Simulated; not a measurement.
# SiNH₂ (quartet): SPW92, PBE, r2SCAN over a scan of the distance Si1–N2, cc-pVDZ

Aim: run SiNH₂ (quartet) with these functionals over a scan of the distance Si1–N2, and hold them against the top wave-function level at the same points.

The runs use an electronic-structure code, Gaussian basis; cc-pVDZ, all electrons in the functionals.

Plan: SPW92, PBE, r2SCAN, at 1.471 Å; 1.672 Å; 1.849 Å; 2.074 Å; 2.306 Å; 2.605 Å; 3.021 Å; 3.432 Å; 3.965 Å; 4.869 Å; 6.345 Å.

19 further runs of the same task are left out: 1 for a mislabelled method, 10 that didn't finish, 8 set aside as unsound or not needed.

## Step 1: The system

The geometry derives from a PBE0/def2-TZVP stationary point (not a proven minimum). One bond is set to the value named and the two fragments are kept rigid.

4 atoms, charge 0, spin multiplicity 4.

Atoms are counted from 1 here; the program's logs count them from 0.

Bond lengths: Si1–N2 1.849 Å, Si1–H3 1.470 Å, Si1–H4 1.470 Å. Angles: N2–Si1–H3 117.7°, N2–Si1–H4 117.7°, H3–Si1–H4 124.6°.

Coordinates:

```
Si    0.0000    0.0000    0.5558
N     0.0000    0.0000   -1.2927
H     0.0000    1.3020    1.2391
H     0.0000   -1.3020    1.2391
```

No dispersion term is added.

The geometry shown and the zero of energy belong to the point 1.849 Å. The yardstick, UCCSDT(Q), and other wave-function levels (R restricted, U unrestricted, valence and pair active spaces) come from earlier runs.

## Step 2: SPW92, 1.471 Å

Contents of in.yaml:

```yaml
crystal:
  periodic: [false, false, false]
  atoms:
    - {symbol: Si, position_ang: [0.000000, 0.000000, 0.435893]}
    - {symbol: N, position_ang: [0.000000, 0.000000, -1.035107]}
    - {symbol: H, position_ang: [0.000000, 1.301958, 1.119198]}
    - {symbol: H, position_ang: [0.000000, -1.301958, 1.119198]}
basis:
  gaussian: {orbitals: cc-pVDZ}
magnetization: {spin_polarized: true, initial_magnetization: 3}
hamiltonian: {xc: {name: SPW92}}
```

The run is started by

```console
$ dft run in.yaml --threads 1 --pin off --events-out ev --progress --plain --max-ram 2393MiB
```

Output (excerpt; [...] marks lines left out):

```text
Functional definition: SPW92
  name "SPW92"
  cite "Dirac, Proc. Camb. Phil. Soc. 26, 376 (1930) doi:10.1017/S0305004100016108"
  cite "Slater, Phys. Rev. 81, 385 (1951) doi:10.1103/PhysRev.81.385"
  cite "Perdew & Wang, Phys. Rev. B 45, 13244 (1992) doi:10.1103/PhysRevB.45.13244"
[...]
552 factors; their error is unknown
[...]
mean field -9347.03237070 eV, -343.4971039771 hartree, gradient 5.6e-6 eV, S^2 3.753806; 10 other end points of the search recorded, 0 dependent functions left out
reference -9347.03239680 eV, -343.4971049362 hartree; 13, 10 occupied and 29, 32 virtual orbitals, 552 factors
Total energy: -9347.03239680 eV, -343.4971049362 hartree
```

Wall time 1.1 s (1 thread of Intel Xeon 6975P-C, shared host).

From the report: ⟨S²⟩ of the determinant 3.754 (pure quartet: 3.75).

## Step 3: SPW92, 1.672 Å

Contents of in.yaml:

```yaml
crystal:
  periodic: [false, false, false]
  atoms:
    - {symbol: Si, position_ang: [0.000000, 0.000000, 0.499721]}
    - {symbol: N, position_ang: [0.000000, 0.000000, -1.172279]}
    - {symbol: H, position_ang: [0.000000, 1.301958, 1.183026]}
    - {symbol: H, position_ang: [0.000000, -1.301958, 1.183026]}
basis:
  gaussian: {orbitals: cc-pVDZ}
magnetization: {spin_polarized: true, initial_magnetization: 3}
hamiltonian: {xc: {name: SPW92}}
```

Launched as before.

Output (excerpt; [...] marks lines left out):

```text
Functional definition: SPW92
  name "SPW92"
  cite "Dirac, Proc. Camb. Phil. Soc. 26, 376 (1930) doi:10.1017/S0305004100016108"
  cite "Slater, Phys. Rev. 81, 385 (1951) doi:10.1103/PhysRev.81.385"
  cite "Perdew & Wang, Phys. Rev. B 45, 13244 (1992) doi:10.1103/PhysRevB.45.13244"
[...]
552 factors; their error is unknown
[...]
mean field -9349.11368853 eV, -343.5735909967 hartree, gradient 2.1e-5 eV, S^2 3.754725; 3 other end points of the search recorded, 0 dependent functions left out
reference -9349.11371373 eV, -343.5735919227 hartree; 13, 10 occupied and 29, 32 virtual orbitals, 552 factors
Total energy: -9349.11371373 eV, -343.5735919227 hartree
```

It took 0.48 s on 1 thread of Intel Xeon 6975P-C, shared host.

From the report: ⟨S²⟩ of the determinant 3.755 (pure quartet: 3.75).

## Step 4: SPW92, 1.849 Å

Contents of in.yaml:

```yaml
crystal:
  periodic: [false, false, false]
  atoms:
    - {symbol: Si, position_ang: [0.000000, 0.000000, 0.555774]}
    - {symbol: N, position_ang: [0.000000, 0.000000, -1.292740]}
    - {symbol: H, position_ang: [0.000000, 1.301958, 1.239079]}
    - {symbol: H, position_ang: [0.000000, -1.301958, 1.239079]}
basis:
  gaussian: {orbitals: cc-pVDZ}
magnetization: {spin_polarized: true, initial_magnetization: 3}
hamiltonian: {xc: {name: SPW92}}
```

Launched as before.

Output (excerpt; [...] marks lines left out):

```text
Functional definition: SPW92
  name "SPW92"
  cite "Dirac, Proc. Camb. Phil. Soc. 26, 376 (1930) doi:10.1017/S0305004100016108"
  cite "Slater, Phys. Rev. 81, 385 (1951) doi:10.1103/PhysRev.81.385"
  cite "Perdew & Wang, Phys. Rev. B 45, 13244 (1992) doi:10.1103/PhysRevB.45.13244"
[...]
552 factors; their error is unknown
[...]
mean field -9349.57030766 eV, -343.5903714400 hartree, gradient 4.6e-5 eV, S^2 3.756423; 3 other end points of the search recorded, 0 dependent functions left out
reference -9349.57033258 eV, -343.5903723560 hartree; 13, 10 occupied and 29, 32 virtual orbitals, 552 factors
Total energy: -9349.57033258 eV, -343.5903723560 hartree
```

Run time: 0.45 s. Hardware: 1 thread of Intel Xeon 6975P-C, shared host.

From the report: ⟨S²⟩ of the determinant 3.756 (pure quartet: 3.75).

## Step 5: SPW92, 2.074 Å

Contents of in.yaml:

```yaml
crystal:
  periodic: [false, false, false]
  atoms:
    - {symbol: Si, position_ang: [0.000000, 0.000000, 0.627378]}
    - {symbol: N, position_ang: [0.000000, 0.000000, -1.446622]}
    - {symbol: H, position_ang: [0.000000, 1.301958, 1.310683]}
    - {symbol: H, position_ang: [0.000000, -1.301958, 1.310683]}
basis:
  gaussian: {orbitals: cc-pVDZ}
magnetization: {spin_polarized: true, initial_magnetization: 3}
hamiltonian: {xc: {name: SPW92}}
```

The command is unchanged.

Output (excerpt; [...] marks lines left out):

```text
Functional definition: SPW92
  name "SPW92"
  cite "Dirac, Proc. Camb. Phil. Soc. 26, 376 (1930) doi:10.1017/S0305004100016108"
  cite "Slater, Phys. Rev. 81, 385 (1951) doi:10.1103/PhysRev.81.385"
  cite "Perdew & Wang, Phys. Rev. B 45, 13244 (1992) doi:10.1103/PhysRevB.45.13244"
[...]
552 factors; their error is unknown
[...]
mean field -9349.37256226 eV, -343.5831044307 hartree, gradient 1.2e-5 eV, S^2 3.761435; 0 other end points of the search recorded, 0 dependent functions left out
reference -9349.37258718 eV, -343.5831053467 hartree; 13, 10 occupied and 29, 32 virtual orbitals, 552 factors
Total energy: -9349.37258718 eV, -343.5831053467 hartree
```

Wall time 0.3 s (1 thread of Intel Xeon 6975P-C, shared host).

From the report: ⟨S²⟩ of the determinant 3.761 (pure quartet: 3.75).

From 1.849 Å: +0.198 eV.

## Step 6: SPW92, 2.306 Å

Contents of in.yaml:

```yaml
crystal:
  periodic: [false, false, false]
  atoms:
    - {symbol: Si, position_ang: [0.000000, 0.000000, 0.701050]}
    - {symbol: N, position_ang: [0.000000, 0.000000, -1.604950]}
    - {symbol: H, position_ang: [0.000000, 1.301958, 1.384355]}
    - {symbol: H, position_ang: [0.000000, -1.301958, 1.384355]}
basis:
  gaussian: {orbitals: cc-pVDZ}
magnetization: {spin_polarized: true, initial_magnetization: 3}
hamiltonian: {xc: {name: SPW92}}
```

The command is unchanged.

Output (excerpt; [...] marks lines left out):

```text
Functional definition: SPW92
  name "SPW92"
  cite "Dirac, Proc. Camb. Phil. Soc. 26, 376 (1930) doi:10.1017/S0305004100016108"
  cite "Slater, Phys. Rev. 81, 385 (1951) doi:10.1103/PhysRev.81.385"
  cite "Perdew & Wang, Phys. Rev. B 45, 13244 (1992) doi:10.1103/PhysRevB.45.13244"
[...]
552 factors; their error is unknown
[...]
mean field -9348.82762368 eV, -343.5630783075 hartree, gradient 1.8e-6 eV, S^2 3.775398; 3 other end points of the search recorded, 0 dependent functions left out
reference -9348.82764801 eV, -343.5630792014 hartree; 13, 10 occupied and 29, 32 virtual orbitals, 552 factors
Total energy: -9348.82764801 eV, -343.5630792014 hartree
```

Wall time 0.42 s (1 thread of Intel Xeon 6975P-C, shared host).

From the report: ⟨S²⟩ of the determinant 3.775 (pure quartet: 3.75).

From 1.849 Å: +0.743 eV.

## Step 7: SPW92, 2.605 Å

Contents of in.yaml:

```yaml
crystal:
  periodic: [false, false, false]
  atoms:
    - {symbol: Si, position_ang: [0.000000, 0.000000, 0.795999]}
    - {symbol: N, position_ang: [0.000000, 0.000000, -1.809001]}
    - {symbol: H, position_ang: [0.000000, 1.301958, 1.479304]}
    - {symbol: H, position_ang: [0.000000, -1.301958, 1.479304]}
basis:
  gaussian: {orbitals: cc-pVDZ}
magnetization: {spin_polarized: true, initial_magnetization: 3}
hamiltonian: {xc: {name: SPW92}}
```

Same command.

Output (excerpt; [...] marks lines left out):

```text
Functional definition: SPW92
  name "SPW92"
  cite "Dirac, Proc. Camb. Phil. Soc. 26, 376 (1930) doi:10.1017/S0305004100016108"
  cite "Slater, Phys. Rev. 81, 385 (1951) doi:10.1103/PhysRev.81.385"
  cite "Perdew & Wang, Phys. Rev. B 45, 13244 (1992) doi:10.1103/PhysRevB.45.13244"
[...]
552 factors; their error is unknown
[...]
mean field -9348.04855657 eV, -343.5344481190 hartree, gradient 2.4e-5 eV, S^2 3.837152; 7 other end points of the search recorded, 0 dependent functions left out
reference -9348.04858083 eV, -343.5344490106 hartree; 13, 10 occupied and 29, 32 virtual orbitals, 552 factors
Total energy: -9348.04858083 eV, -343.5344490106 hartree
```

It took 0.96 s on 1 thread of Intel Xeon 6975P-C, shared host.

From the report: ⟨S²⟩ of the determinant 3.837 (pure quartet: 3.75).

From 1.849 Å: +1.522 eV.

## Step 8: SPW92, 3.021 Å

Contents of in.yaml:

```yaml
crystal:
  periodic: [false, false, false]
  atoms:
    - {symbol: Si, position_ang: [0.000000, 0.000000, 0.928102]}
    - {symbol: N, position_ang: [0.000000, 0.000000, -2.092898]}
    - {symbol: H, position_ang: [0.000000, 1.301958, 1.611407]}
    - {symbol: H, position_ang: [0.000000, -1.301958, 1.611407]}
basis:
  gaussian: {orbitals: cc-pVDZ}
magnetization: {spin_polarized: true, initial_magnetization: 3}
hamiltonian: {xc: {name: SPW92}}
```

Launched as before.

Output (excerpt; [...] marks lines left out):

```text
Functional definition: SPW92
  name "SPW92"
  cite "Dirac, Proc. Camb. Phil. Soc. 26, 376 (1930) doi:10.1017/S0305004100016108"
  cite "Slater, Phys. Rev. 81, 385 (1951) doi:10.1103/PhysRev.81.385"
  cite "Perdew & Wang, Phys. Rev. B 45, 13244 (1992) doi:10.1103/PhysRevB.45.13244"
[...]
552 factors; their error is unknown
[...]
mean field -9347.37368883 eV, -343.5096471869 hartree, gradient 8.4e-6 eV, S^2 4.114818; 13 other end points of the search recorded, 0 dependent functions left out
reference -9347.37371351 eV, -343.5096480939 hartree; 13, 10 occupied and 29, 32 virtual orbitals, 552 factors
Total energy: -9347.37371351 eV, -343.5096480939 hartree
```

Run time: 1.4 s. Hardware: 1 thread of Intel Xeon 6975P-C, shared host.

From the report: ⟨S²⟩ of the determinant 4.115 (pure quartet: 3.75).

From 1.849 Å: +2.197 eV.

## Step 9: SPW92, 3.432 Å

Contents of in.yaml:

```yaml
crystal:
  periodic: [false, false, false]
  atoms:
    - {symbol: Si, position_ang: [0.000000, 0.000000, 1.058616]}
    - {symbol: N, position_ang: [0.000000, 0.000000, -2.373384]}
    - {symbol: H, position_ang: [0.000000, 1.301958, 1.741921]}
    - {symbol: H, position_ang: [0.000000, -1.301958, 1.741921]}
basis:
  gaussian: {orbitals: cc-pVDZ}
magnetization: {spin_polarized: true, initial_magnetization: 3}
hamiltonian: {xc: {name: SPW92}}
```

Same command.

Output (excerpt; [...] marks lines left out):

```text
Functional definition: SPW92
  name "SPW92"
  cite "Dirac, Proc. Camb. Phil. Soc. 26, 376 (1930) doi:10.1017/S0305004100016108"
  cite "Slater, Phys. Rev. 81, 385 (1951) doi:10.1103/PhysRev.81.385"
  cite "Perdew & Wang, Phys. Rev. B 45, 13244 (1992) doi:10.1103/PhysRevB.45.13244"
[...]
409 factors; integrals over basis functions are off by at most 1.2e-3 eV
[...]
mean field -9347.23233250 eV, -343.5044524378 hartree, gradient 1.9e-5 eV, S^2 4.131781; 10 other end points of the search recorded, 0 dependent functions left out
reference -9347.23235756 eV, -343.5044533587 hartree; 13, 10 occupied and 29, 32 virtual orbitals, 409 factors
Total energy: -9347.23235756 eV, -343.5044533587 hartree
```

Run time: 1.1 s. Hardware: 1 thread of Intel Xeon 6975P-C, shared host.

From the report: ⟨S²⟩ of the determinant 4.132 (pure quartet: 3.75).

From 1.849 Å: +2.338 eV.

## Step 10: SPW92, 3.965 Å

Contents of in.yaml:

```yaml
crystal:
  periodic: [false, false, false]
  atoms:
    - {symbol: Si, position_ang: [0.000000, 0.000000, 1.227873]}
    - {symbol: N, position_ang: [0.000000, 0.000000, -2.737127]}
    - {symbol: H, position_ang: [0.000000, 1.301958, 1.911178]}
    - {symbol: H, position_ang: [0.000000, -1.301958, 1.911178]}
basis:
  gaussian: {orbitals: cc-pVDZ}
magnetization: {spin_polarized: true, initial_magnetization: 3}
hamiltonian: {xc: {name: SPW92}}
```

Same command.

Output (excerpt; [...] marks lines left out):

```text
Functional definition: SPW92
  name "SPW92"
  cite "Dirac, Proc. Camb. Phil. Soc. 26, 376 (1930) doi:10.1017/S0305004100016108"
  cite "Slater, Phys. Rev. 81, 385 (1951) doi:10.1103/PhysRev.81.385"
  cite "Perdew & Wang, Phys. Rev. B 45, 13244 (1992) doi:10.1103/PhysRevB.45.13244"
[...]
410 factors; integrals over basis functions are off by at most 1.2e-3 eV
[...]
mean field -9347.13126957 eV, -343.5007384435 hartree, gradient 2.9e-5 eV, S^2 4.154628; 10 other end points of the search recorded, 0 dependent functions left out
reference -9347.13129775 eV, -343.5007394792 hartree; 13, 10 occupied and 29, 32 virtual orbitals, 410 factors
Total energy: -9347.13129775 eV, -343.5007394792 hartree
```

Wall time 0.78 s (1 thread of Intel Xeon 6975P-C, shared host).

From the report: ⟨S²⟩ of the determinant 4.155 (pure quartet: 3.75).

From 1.849 Å: +2.439 eV.

## Step 11: SPW92, 4.869 Å

Contents of in.yaml:

```yaml
crystal:
  periodic: [false, false, false]
  atoms:
    - {symbol: Si, position_ang: [0.000000, 0.000000, 1.514942]}
    - {symbol: N, position_ang: [0.000000, 0.000000, -3.354058]}
    - {symbol: H, position_ang: [0.000000, 1.301958, 2.198247]}
    - {symbol: H, position_ang: [0.000000, -1.301958, 2.198247]}
basis:
  gaussian: {orbitals: cc-pVDZ}
magnetization: {spin_polarized: true, initial_magnetization: 3}
hamiltonian: {xc: {name: SPW92}}
```

The command is unchanged.

Output (excerpt; [...] marks lines left out):

```text
Functional definition: SPW92
  name "SPW92"
  cite "Dirac, Proc. Camb. Phil. Soc. 26, 376 (1930) doi:10.1017/S0305004100016108"
  cite "Slater, Phys. Rev. 81, 385 (1951) doi:10.1103/PhysRev.81.385"
  cite "Perdew & Wang, Phys. Rev. B 45, 13244 (1992) doi:10.1103/PhysRevB.45.13244"
[...]
407 factors; integrals over basis functions are off by at most 1.2e-3 eV
[...]
mean field -9347.06239183 eV, -343.4982072332 hartree, gradient 2.4e-5 eV, S^2 4.185020; 10 other end points of the search recorded, 0 dependent functions left out
reference -9347.06241927 eV, -343.4982082416 hartree; 13, 10 occupied and 29, 32 virtual orbitals, 407 factors
Total energy: -9347.06241927 eV, -343.4982082416 hartree
```

Run time: 0.9 s. Hardware: 1 thread of Intel Xeon 6975P-C, shared host.

From the report: ⟨S²⟩ of the determinant 4.185 (pure quartet: 3.75).

From 1.849 Å: +2.508 eV.

## Step 12: SPW92, 6.345 Å

Contents of in.yaml:

```yaml
crystal:
  periodic: [false, false, false]
  atoms:
    - {symbol: Si, position_ang: [0.000000, 0.000000, 1.244597]}
    - {symbol: N, position_ang: [0.000000, 0.000000, -5.100402]}
    - {symbol: H, position_ang: [0.000000, 1.301958, 1.927902]}
    - {symbol: H, position_ang: [0.000000, -1.301958, 1.927902]}
basis:
  gaussian: {orbitals: cc-pVDZ}
magnetization: {spin_polarized: true, initial_magnetization: 3}
hamiltonian: {xc: {name: SPW92}}
```

The command is unchanged.

Output (excerpt; [...] marks lines left out):

```text
Functional definition: SPW92
  name "SPW92"
  cite "Dirac, Proc. Camb. Phil. Soc. 26, 376 (1930) doi:10.1017/S0305004100016108"
  cite "Slater, Phys. Rev. 81, 385 (1951) doi:10.1103/PhysRev.81.385"
  cite "Perdew & Wang, Phys. Rev. B 45, 13244 (1992) doi:10.1103/PhysRevB.45.13244"
[...]
407 factors; integrals over basis functions are off by at most 1.2e-3 eV
[...]
mean field -9347.04907131 eV, -343.4977177131 hartree, gradient 1.1e-5 eV, S^2 4.193261; 22 other end points of the search recorded, 0 dependent functions left out
reference -9347.04910174 eV, -343.4977188314 hartree; 13, 10 occupied and 29, 32 virtual orbitals, 407 factors
Total energy: -9347.04910174 eV, -343.4977188314 hartree
```

Run time: 1.7 s. Hardware: 1 thread of Intel Xeon 6975P-C, shared host.

From the report: ⟨S²⟩ of the determinant 4.193 (pure quartet: 3.75).

From 1.849 Å: +2.521 eV.

## Step 13: PBE, 1.471 Å

Contents of in.yaml:

```yaml
crystal:
  periodic: [false, false, false]
  atoms:
    - {symbol: Si, position_ang: [0.000000, 0.000000, 0.435893]}
    - {symbol: N, position_ang: [0.000000, 0.000000, -1.035107]}
    - {symbol: H, position_ang: [0.000000, 1.301958, 1.119198]}
    - {symbol: H, position_ang: [0.000000, -1.301958, 1.119198]}
basis:
  gaussian: {orbitals: cc-pVDZ}
magnetization: {spin_polarized: true, initial_magnetization: 3}
hamiltonian: {xc: {name: PBE}}
output: {orbitals: {seedname: orbitals}}
```

Launched as before.

Output (excerpt; [...] marks lines left out):

```text
Functional definition: PBE
  name "PBE"
  cite "Perdew, Burke & Ernzerhof, Phys. Rev. Lett. 77, 3865 (1996) doi:10.1103/PhysRevLett.77.3865"
  parent pbe
[...]
552 factors; their error is unknown
[...]
mean field -9385.80257675 eV, -344.9218827702 hartree, gradient 1.3e-5 eV, S^2 3.755953; 7 other end points of the search recorded, 0 dependent functions left out
reference -9385.80260700 eV, -344.9218838819 hartree; 13, 10 occupied and 29, 32 virtual orbitals, 552 factors
Total energy: -9385.80260700 eV, -344.9218838819 hartree
```

It took 2.4 s on 1 thread of Intel Xeon 6975P-C, shared host.

From the report: ⟨S²⟩ of the determinant 3.756 (pure quartet: 3.75).

## Step 14: PBE, 1.672 Å

Contents of in.yaml:

```yaml
crystal:
  periodic: [false, false, false]
  atoms:
    - {symbol: Si, position_ang: [0.000000, 0.000000, 0.499721]}
    - {symbol: N, position_ang: [0.000000, 0.000000, -1.172279]}
    - {symbol: H, position_ang: [0.000000, 1.301958, 1.183026]}
    - {symbol: H, position_ang: [0.000000, -1.301958, 1.183026]}
basis:
  gaussian: {orbitals: cc-pVDZ}
magnetization: {spin_polarized: true, initial_magnetization: 3}
hamiltonian: {xc: {name: PBE}}
output: {orbitals: {seedname: orbitals}}
```

Launched as before.

Output (excerpt; [...] marks lines left out):

```text
Functional definition: PBE
  name "PBE"
  cite "Perdew, Burke & Ernzerhof, Phys. Rev. Lett. 77, 3865 (1996) doi:10.1103/PhysRevLett.77.3865"
  parent pbe
[...]
552 factors; their error is unknown
[...]
mean field -9388.02084144 eV, -345.0034024938 hartree, gradient 1.2e-5 eV, S^2 3.756822; 4 other end points of the search recorded, 0 dependent functions left out
reference -9388.02087059 eV, -345.0034035651 hartree; 13, 10 occupied and 29, 32 virtual orbitals, 552 factors
Total energy: -9388.02087059 eV, -345.0034035651 hartree
```

Run time: 0.96 s. Hardware: 1 thread of Intel Xeon 6975P-C, shared host.

From the report: ⟨S²⟩ of the determinant 3.757 (pure quartet: 3.75).

## Step 15: PBE, 1.849 Å

Contents of in.yaml:

```yaml
crystal:
  periodic: [false, false, false]
  atoms:
    - {symbol: Si, position_ang: [0.000000, 0.000000, 0.555774]}
    - {symbol: N, position_ang: [0.000000, 0.000000, -1.292740]}
    - {symbol: H, position_ang: [0.000000, 1.301958, 1.239079]}
    - {symbol: H, position_ang: [0.000000, -1.301958, 1.239079]}
basis:
  gaussian: {orbitals: cc-pVDZ}
magnetization: {spin_polarized: true, initial_magnetization: 3}
hamiltonian: {xc: {name: PBE}}
output: {orbitals: {seedname: orbitals}}
```

The command is unchanged.

Output (excerpt; [...] marks lines left out):

```text
Functional definition: PBE
  name "PBE"
  cite "Perdew, Burke & Ernzerhof, Phys. Rev. Lett. 77, 3865 (1996) doi:10.1103/PhysRevLett.77.3865"
  parent pbe
[...]
552 factors; their error is unknown
[...]
mean field -9388.55650163 eV, -345.0230876429 hartree, gradient 9.4e-6 eV, S^2 3.757602; 0 other end points of the search recorded, 0 dependent functions left out
reference -9388.55653046 eV, -345.0230887023 hartree; 13, 10 occupied and 29, 32 virtual orbitals, 552 factors
Total energy: -9388.55653046 eV, -345.0230887023 hartree
```

Run time: 0.66 s. Hardware: 1 thread of Intel Xeon 6975P-C, shared host.

From the report: ⟨S²⟩ of the determinant 3.758 (pure quartet: 3.75).

## Step 16: PBE, 2.074 Å

Contents of in.yaml:

```yaml
crystal:
  periodic: [false, false, false]
  atoms:
    - {symbol: Si, position_ang: [0.000000, 0.000000, 0.627378]}
    - {symbol: N, position_ang: [0.000000, 0.000000, -1.446622]}
    - {symbol: H, position_ang: [0.000000, 1.301958, 1.310683]}
    - {symbol: H, position_ang: [0.000000, -1.301958, 1.310683]}
basis:
  gaussian: {orbitals: cc-pVDZ}
magnetization: {spin_polarized: true, initial_magnetization: 3}
hamiltonian: {xc: {name: PBE}}
output: {orbitals: {seedname: orbitals}}
```

The command is unchanged.

Output (excerpt; [...] marks lines left out):

```text
Functional definition: PBE
  name "PBE"
  cite "Perdew, Burke & Ernzerhof, Phys. Rev. Lett. 77, 3865 (1996) doi:10.1103/PhysRevLett.77.3865"
  parent pbe
[...]
552 factors; their error is unknown
[...]
mean field -9388.42653284 eV, -345.0183113779 hartree, gradient 8.6e-6 eV, S^2 3.759167; 0 other end points of the search recorded, 0 dependent functions left out
reference -9388.42656143 eV, -345.0183124283 hartree; 13, 10 occupied and 29, 32 virtual orbitals, 552 factors
Total energy: -9388.42656143 eV, -345.0183124283 hartree
```

Run time: 0.51 s. Hardware: 1 thread of Intel Xeon 6975P-C, shared host.

From the report: ⟨S²⟩ of the determinant 3.759 (pure quartet: 3.75).

From 1.849 Å: +0.130 eV.

[end of part 1 of 3]
